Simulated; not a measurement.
W: computed property card

W:
```cif
data_W
_chemical_formula_sum 'W1'
_space_group_name_H-M_alt 'P 1'
_space_group_IT_number 1
_cell_length_a 2.71598
_cell_length_b 2.71598
_cell_length_c 2.71598
_cell_angle_alpha 109.471
_cell_angle_beta 109.471
_cell_angle_gamma 109.471
loop_
_space_group_symop_operation_xyz
  'x, y, z'
loop_
_atom_site_label
_atom_site_type_symbol
_atom_site_fract_x
_atom_site_fract_y
_atom_site_fract_z
_atom_site_occupancy
W1 W 0.00000 0.00000 0.00000 1
```

Space group Im-3m (No. 229), bcc (W type); conventional cell a = 3.136 Å, b = 3.136 Å, c = 3.136 Å, α = 90.00°, β = 90.00°, γ = 90.00°.

Method: LDA in a plane-wave PAW code. Structure relaxed to zero pressure with the same functional. Other levels are named where they apply.

**Cell and energy**

```json
{
 "volume_per_atom": "15.42 Å³",
 "density": "19.79 g/cm³"
}
```

**Electronic structure**

```json
{
  "electronic_character": "metallic (no gap)",
  "Density of states at the Fermi level": "0.43 states/eV per atom (mean over ±0.08 eV)"
}
```

**Mechanics**

```json
{
 "Bulk modulus (Birch–Murnaghan fit)": "335 GPa",
 "Pressure derivative B′": "4.0",
 "Elastic constants (relaxed ions, GPa)": "C11 = 567, C12 = 219, C44 = 150",
 "mechanical_stability": "stable (all eigenvalues of C positive)",
 "hill_bulk_and_shear_moduli": "335 and 159 GPa",
 "Young's modulus": "412 GPa",
 "Poisson's ratio": "0.30",
 "debye_temperature_from_the_elastic_constants": "378 K"
}
```

Measured values beside these (the calculation is for a static lattice, so differences also hold thermal and zero-point effects unless the basis says static lattice):

| quantity | measured | LDA | basis and source |
|---|---|---|---|
| a (Å) | 3.160 | 3.136 | static lattice; 0 K; static lattice: zero-point anharmonic expansion removed; as given in Daniel Mejia-Rodriguez, S. B. Trickey, Physical review. B. (2018), arXiv:1807.09216 |
| B₀ (GPa) | 312 | 335 | static lattice; 0 K; zero-point energy and finite temperature contributions removed; as given in Vázquez-Parga, Fernández-Martínez, Viñes, J. Chem. Theory Comput. (2023), doi:10.1021/acs.jctc.3c00612 |
| C11 (GPa) | 533 | 567 | 0 K or low temperature; 0 K; extrapolated to 0 K; zero-point effects included; as given in Rui Wang, Xiaoxiao Ma, Linfeng Zhang et al., Physical Review Materials (2022), arXiv:2209.12322 |
| C12 (GPa) | 205 | 219 | 0 K or low temperature; 0 K; extrapolated to 0 K; zero-point effects included; as given in Rui Wang, Xiaoxiao Ma, Linfeng Zhang et al., Physical Review Materials (2022), arXiv:2209.12322 |
| C44 (GPa) | 163 | 150 | 0 K or low temperature; 0 K; extrapolated to 0 K; zero-point effects included; as given in Rui Wang, Xiaoxiao Ma, Linfeng Zhang et al., Physical Review Materials (2022), arXiv:2209.12322 |

The LDA relaxation kept the symmetry of its start. The run is not spin-polarised. As this level gives no gap, shear constants depend on the k-mesh and smearing (Fermi–Dirac, 0.1 eV here). Spin–orbit coupling is left out wherever it is not named.

Potentials: the earlier of the program's two PAW sets. The files were generated under PBE; for other functionals the program regenerates the frozen cores, and for LDA and PBEsol the local potential too.
